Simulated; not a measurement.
Mg3P2O8 in space group P2_1/c (No. 14; Pearson symbol mP26), plane-wave PAW r²SCAN, all energies at zero smearing, with the estimated change up to a 700 eV cutoff added, with one set of potentials and settings (totals compare only within such a set). Cell of 26 atoms (6 Mg, 4 P, 16 O): -23725.142 eV.

```tsv
element	reference phase	E (eV/atom)
Mg	P6_3/mmc, 2 atoms in the cell	-1926.4086
P	Cmce, 4 atoms in the cell	-759.1646
O	C2/m, 4 atoms in the cell, spin-polarised	-566.0281
```

Formation energy per atom, worked out: (-23725.142 − 6×(-1926.4086) − 4×(-759.1646) − 16×(-566.0281))/26 = -2.830 eV/atom (-273 kJ per mol of atoms), at 0 K, without zero-point energy or fitted corrections.

Measured, for comparison: ΔH_f (eV/atom) -2.99 [room temperature; 298 K; as given in Amanda Wang, Ryan Kingsbury, Matthew McDermott et al., Scientific Reports (2021), doi:10.1038/s41598-021-94550-5] against -2.83. The calculation is for a static lattice.

The workflow started from a Materials Project entry (that database holds measured and hypothetical structures alike); the Crystallography Open Database files this formula in space group No. 14, but the cells were not matched. Its standing as an ambient phase is unchecked. The r²SCAN relaxation kept the symmetry of its start; its stability against distortions is not shown here. The references are the lowest solids computed at this level, not always the standard phases (solids in place of the gases).

Potentials: the later of the program's two PAW sets.
